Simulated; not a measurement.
# LiPH2 (triplet): inputs that go wrong at distance P1–H3 = 1.133 Å

3 inputs are run for LiPH2 (triplet) as typed; the log has to tell whether the result can be used and what must change.

Computed with an electronic-structure code, Gaussian basis. Level: the settings change from run to run.

50 further runs of the same task are left out: 33 for a known fault of the program, 10 that didn't finish, 7 set aside as unsound or not needed.

## Step 1: The geometry

The geometry derives from a PBE0/def2-TZVP stationary point (not a proven minimum). One bond is set to the value named and the two fragments are kept rigid.

4 atoms, charge 0, spin multiplicity 3.

Atoms are counted from 1 here; the program's logs count them from 0.

Bond lengths: P1–H3 1.133 Å, P1–H4 1.420 Å. Angles: H3–P1–H4 93.2°.

## Step 2: Input 1

in.yaml reads:

```yaml
crystal:
  periodic: [false, false, false]
  atoms:
    - {symbol: P, position_ang: [0.000000, 0.029816, 0.496020]}
    - {symbol: Li, position_ang: [0.000000, 0.001387, -2.570384]}
    - {symbol: H, position_ang: [0.000000, 0.407776, 1.564118]}
    - {symbol: H, position_ang: [0.000000, -1.333550, 0.893815]}
basis:
  gaussian: {orbitals: STO-3G, fitting: {mean_field: def2-universal-jkfit}}
magnetization: {spin_polarized: false, initial_magnetization: 2}
correlation: {method: ccsd_t, frozen_orbitals: {P: 9}}
accuracy: high
```

Launch:

```console
dft run in.yaml --threads 1 --pin off --events-out ev --progress --plain --max-ram 2393MiB
```

The program printed:

```text
Functional definition: HF
  name "HF"
  cite "Fock, Z. Phys. 61, 126 (1930) doi:10.1007/BF01340294"
  parent pbe
  exchange = exact_x
  correlation = 0
Error: "frozen_orbitals" has no count for Li
```

It took 0.03 s on 1 thread of Arm Neoverse V1, shared host.

What is wrong: The run was refused. The frozen-orbital counts are incomplete or too large. Fix: leave frozen_orbitals out, or give each element a count that its core has.

## Step 3: Input 2

in.yaml reads:

```yaml
crystal:
  periodic: [false, false, false]
  atoms:
    - {symbol: P, position_ang: [0.000000, 0.029816, 0.496020]}
    - {symbol: Li, position_ang: [0.000000, 0.001387, -2.570384]}
    - {symbol: H, position_ang: [0.000000, 0.407776, 1.564118]}
    - {symbol: H, position_ang: [0.000000, -1.333550, 0.893815]}
basis:
  gaussian: {orbitals: 6-31G}
magnetization: {spin_polarized: false, initial_magnetization: 2}
correlation: {active_space: {ras: {orbitals: [9, 2, 15], electrons: 40, max_holes: 2, max_particles: 2}, fixed_orbitals: true}}
```

Same command.

The program printed:

```text
Functional definition: HF
  name "HF"
  cite "Fock, Z. Phys. 61, 126 (1930) doi:10.1007/BF01340294"
  parent pbe
  exchange = exact_x
  correlation = 0
330 factors; integrals over basis functions are off by at most 2.5e-4 eV
mean field evaluation 1: about -9501.1583 eV, gradient 8.6e0 eV
mean field evaluation 2: about -9501.2093 eV, gradient 8.7e0 eV
mean field evaluation 4: about -9501.7123 eV, gradient 4.1e-1 eV
mean field evaluation 8: about -9501.7169 eV, gradient 1.2e-1 eV
mean field evaluation 16: about -9501.5890 eV, gradient 1.3e0 eV
mean field -9501.71726064 eV, -349.1816688331 hartree, gradient 3.3e-6 eV, S^2 2.000000; 2 other end points of the search recorded, 0 dependent functions left out
reference -9501.71726064 eV, -349.1816688331 hartree; 11, 9 occupied and 15, 17 virtual orbitals, 330 factors
Error: 40 electrons in 26 orbitals form no window around the highest filled level of the reference
```

Wall time 0.3 s (1 thread of Arm Neoverse V1, shared host).

Diagnosis: The run stopped with an error. The electron count of the restricted space is wrong. To mend it, count the correlated electrons again.

## Step 4: Input 3

in.yaml reads:

```yaml
crystal:
  periodic: [false, false, false]
  atoms:
    - {symbol: P, position_ang: [0.000000, 0.029816, 0.496020]}
    - {symbol: Li, position_ang: [0.000000, 0.001387, -2.570384]}
    - {symbol: H, position_ang: [0.000000, 0.407776, 1.564118]}
    - {symbol: H, position_ang: [0.000000, -1.333550, 0.893815]}
basis:
  gaussian: {orbitals: 6-31G}
magnetization: {spin_polarized: false, initial_magnetization: 2}
correlation: {active_space: {window: {electrons: 4, orbitals: 4}, states: [{multiplicity: 3, irrep: Sigma, weights: [1]}]}}
```

Launched as before.

The program printed:

```text
Functional definition: HF
  name "HF"
  cite "Fock, Z. Phys. 61, 126 (1930) doi:10.1007/BF01340294"
  parent pbe
  exchange = exact_x
  correlation = 0
the irreps are read with x along [0.000, 1.000, 0.000], y along [0.000, 0.000, 1.000] and z along [1.000, 0.000, 0.000] of the geometry given
535 factors; integrals over basis functions are off by at most 2.1e-7 eV
mean field evaluation 1: about -9501.1583 eV, gradient 8.6e0 eV
mean field evaluation 2: about -9501.2093 eV, gradient 8.7e0 eV
mean field evaluation 4: about -9501.7124 eV, gradient 4.1e-1 eV
mean field evaluation 8: about -9501.7169 eV, gradient 1.2e-1 eV
mean field evaluation 16: about -9501.5890 eV, gradient 1.3e0 eV
mean field -9501.71731819 eV, -349.1816709482 hartree, gradient 3.3e-6 eV, S^2 2.000000; 2 other end points of the search recorded, 0 dependent functions left out
reference -9501.71731819 eV, -349.1816709482 hartree; 11, 9 occupied and 15, 17 virtual orbitals, 535 factors
Error: the irrep Sigma is not accepted for these orbitals, which take A', A'', or 1 to 2
```

Wall time 0.27 s (1 thread of Arm Neoverse V1, shared host).

**Diagnosis.** The run stopped with an error. The symmetry label isn't in the molecule's group. To mend it, name an irrep that the log lists.

## Step 5: Summary

```tsv
input	level	ended	cause	time
1	CCSD(T) on ROHF/STO-3G	refused	the frozen-orbital counts are incomplete or too large	0.03 s
2	CISD/6-31G	stopped by an error	the electron count of the restricted space is wrong	0.3 s
3	CASSCF(4,4)/6-31G	stopped by an error	the symmetry label isn't in the molecule's group	0.27 s
```

1 refused, 2 stopped by an error.
